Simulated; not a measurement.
GdRh (CsCl type, space group No. 221), r²SCAN in a plane-wave PAW code, all energies at zero smearing, with the estimated change up to a 700 eV cutoff added, with one set of potentials and settings (totals compare only within such a set). Cell of 2 atoms (1 Gd, 1 Rh): -15763.061 eV.

```json
[
 {"element": "Gd", "reference phase": "P6_3/mmc, 2 atoms in the cell, spin-polarised", "E (eV/atom)": "-9346.2400"},
 {"element": "Rh", "reference phase": "Fm-3m, 1 atoms in the cell", "E (eV/atom)": "-6415.2735"}
]
```

Formation energy per atom, worked out: (-15763.061 − 1×(-9346.2400) − 1×(-6415.2735))/2 = -0.774 eV/atom (-75 kJ per mol of atoms), at 0 K, without zero-point energy or fitted corrections.

Measured, for comparison: ΔH_f (eV/atom) -0.75 [room temperature; 298 K; as given in Amanda Wang, Ryan Kingsbury, Matthew McDermott et al., Scientific Reports (2021), doi:10.1038/s41598-021-94550-5] against -0.77. The calculation is for a static lattice.

Space group Pm-3m (CsCl type). The workflow started from a Materials Project entry (that database holds measured and hypothetical structures alike); the Crystallography Open Database files this formula in space group No. 221, but the cells were not matched. Whether it is the stable phase at ambient conditions was not checked. Symmetry was held in the r²SCAN relaxation; whether a distortion lowers the energy is not shown. Magnetic state: ferromagnetic, chosen from 4 collinear starts compared on coarse meshes (ties went to the first, and starts can fall back to one state), not a proven ground state. Caveat: open 4f shells can settle in a state that is not the lowest. Other orbital occupations within this spin state were not tried. No Hubbard U is applied. The references are the lowest solids computed at this level, not always the standard phases. Spin–orbit coupling is left out wherever it is not named.

Potentials: the later of the program's two PAW sets.
